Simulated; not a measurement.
System: rock-salt RbI. Method: r²SCAN+SOC (plane waves, PAW).

Run with plane-wave cutoff 560 eV, 8×8×8 k mesh, Fermi–Dirac smearing 0.01 eV, PAW data made under PBE.

Equation-of-state points:

```
V (Å³/atom)  E − E_lowest (meV/atom)  P (GPa)
-----------  -----------------------  -------
47.638                          7.07    0.794
48.651                          3.01    0.496
49.665                          0.72    0.233
50.678                          0.00   -0.001
51.692                          0.67   -0.208
52.706                          2.58   -0.391
53.719                          5.58   -0.553
```

**Question.** Estimate the bulk modulus from the pressures at 49.665 and 51.692 Å³/atom, and compare it with a fit to all energies.

**Answer.** B = −V dP/dV. Between V = 49.665 and 51.692 Å³/atom, dP/dV = (-0.208 − (0.233))/(51.692 − 49.665) = -0.218 GPa per Å³/atom; at the midpoint 50.678 Å³/atom this gives B ≈ 11.0 GPa. The third-order Birch–Murnaghan fit gives V0 = 50.673 Å³/atom, B0 = 11.0 GPa, B′ = 5.1, which lies within 1 % of that estimate.

Measured, for comparison: bulk modulus 13.1 GPa (4 K, not corrected to a static lattice; as tabulated in Doll and Stoll (1998), arXiv:cond-mat/9801031); equilibrium volume per atom 47.89 Å³/atom (low temperature, not corrected to a static lattice; as tabulated in Doll and Stoll (1998), arXiv:cond-mat/9801031). Computed less measured: bulk modulus -16 %, equilibrium volume per atom +5.8 %.

Computing time: roughly 9 core-minutes.

The program is a quantum-chemistry and plane-wave code.
